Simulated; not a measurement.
**Enthalpy of formation of some alkali halides**

Method: HSE06 (PAW). References are measured values at room or unstated temperature, uncorrected, so that the deviations hold thermal and zero-point effects besides the level's error.

Values in eV/atom.

| solid | reference | HSE06 | deviation (eV/atom) |
|---|---|---|---|
| CsCl-type CsI | -1.795 | -1.679 | +0.116 |
| rock-salt RbCl | -2.26 | -2.075 | +0.185 |
| rock-salt KI | -1.699 | -1.633 | +0.066 |
| CsCl-type CsCl | -2.295 | -2.059 | +0.236 |
| rock-salt NaI | -1.492 | -1.412 | +0.080 |
| rock-salt KF | -2.946 | ? | ? |
| rock-salt KCl | -2.263 | -2.088 | +0.175 |
| rock-salt LiCl | -2.12 | -1.945 | +0.175 |

**Question.** Estimate the withheld HSE06 value.

**Answer.** The deviations of the other rows run from +0.066 eV/atom to +0.236 eV/atom, with a median of +0.175 eV/atom; carried to the reference -2.946 it gives -2.771 eV/atom. The run gives -2.794 eV/atom (+0.152 eV/atom); the row was picked among those where that median comes within half of the row's own deviation. For KF a second code gives a value lower by 0.08 eV per F atom, so the run's own deviation is uncertain on that scale. Over these 8 solids the mean deviation is +0.148 eV/atom, the mean absolute deviation 0.148 eV/atom (median 0.163 eV/atom), and the worst case CsCl-type CsCl at +0.236 eV/atom; the value is too high in 8 of 8 cases.

Spin–orbit coupling is left out, also for the solids with elements from indium on (CsCl-type CsI, rock-salt KI, CsCl-type CsCl, rock-salt NaI); its size isn't shown.

Differences are worked out from the printed values.

The solid named is at each level's own relaxed cell; a reference phase can be a single point on another level's cell. Caveats: exact exchange on metals is sensitive to the k mesh and can open a false gap, which here concerns the alkali metals used as reference phases, not the halides, which are insulators. The program's density-functional and Hartree–Fock values are scalar-relativistic unless marked +SOC, with PAW data made under PBE.

Not in this set, of the alkali halides with a reference value in our tables and a result at some level: 4 for a doubt noted on the run at HSE06 (CsCl-type CsBr, rock-salt KBr, rock-salt LiBr, rock-salt RbBr); 3 for a reference of another kind, counted apart (rock-salt LiF, rock-salt NaCl, rock-salt NaF). These can be a level's worst cases. At least 2 more with a reference value are held back for tests. Layered and molecular crystals are counted apart.

References as tabulated in Wang et al. (2021), doi:10.1038/s41598-021-94550-5; Zhang et al. (2018), doi:10.1038/s41524-018-0065-z; NASA TM-4513; Friedrich et al. (2018), arXiv:1811.08952.
